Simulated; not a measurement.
System: rock-salt BaO. Method: r²SCAN50 (plane waves, PAW).

Run with plane-wave cutoff 520 eV, 8×8×8 k mesh, Fermi–Dirac smearing 0.01 eV, scalar-relativistic PAW data made under PBE.

Equation-of-state points:

```tsv
V (Å³/atom)	E − E_lowest (meV/atom)	P (GPa)
19.720	14.84	4.82
20.239	3.53	2.25
20.788	0.00	-0.11
21.276	3.21	-1.94
21.795	12.34	-3.64
```

### Question
What bulk modulus B0 and pressure derivative B′ does a third-order Birch–Murnaghan fit give?

### Answer
V0 = 20.758 Å³/atom, B0 = 83.5 GPa, B′ = 4.5 (fit to the energies at full precision).

Measured, for comparison: bulk modulus 74.1 GPa, equilibrium volume per atom 21.25 Å³/atom (300 K, no zero-point or thermal correction; as tabulated in Santana et al. (2016), arXiv:1608.06321). Computed (rounded) less measured: bulk modulus +13 %, equilibrium volume per atom -2.3 %.

Spin–orbit coupling is not included.

The computed numbers hold no vibrational or temperature effects.
